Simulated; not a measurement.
CaI2 (CdI2 type, P-3m1), plane-wave PAW r²SCAN+D4, all energies at zero smearing, with the estimated change up to a 700 eV cutoff added, with one set of potentials and settings (totals compare only within such a set). Cell of 3 atoms (1 Ca, 2 I): -16883.616 eV.

```
element             reference phase  E (eV/atom)
-------  --------------------------  -----------
Ca       Fm-3m, 1 atoms in the cell   -1821.7300
I         Cmce, 4 atoms in the cell   -7528.1417
```

Formation energy per atom, worked out: (-16883.616 − 1×(-1821.7300) − 2×(-7528.1417))/3 = -1.868 eV/atom (-180 kJ per mol of atoms), at 0 K, without zero-point energy or fitted corrections.

Measured, for comparison: ΔH_f (eV/atom) -1.85 [room temperature; 298 K; as given in Amanda Wang, Ryan Kingsbury, Matthew McDermott et al., Scientific Reports (2021), doi:10.1038/s41598-021-94550-5] against -1.87. The calculation is for a static lattice.

The first step of the workflow began from a Materials Project structure, measured or hypothetical; the Crystallography Open Database files this formula in space group No. 164, but the cells were not matched. Whether it is the stable phase at ambient conditions was not checked. The cell was relaxed with r²SCAN+D4 under the symmetry of its start; phonons on a q-mesh show no instability. The references are the lowest solids computed at this level, not always the standard phases. Spin–orbit coupling is left out wherever it is not named.

Potentials: the later of the program's two PAW sets.
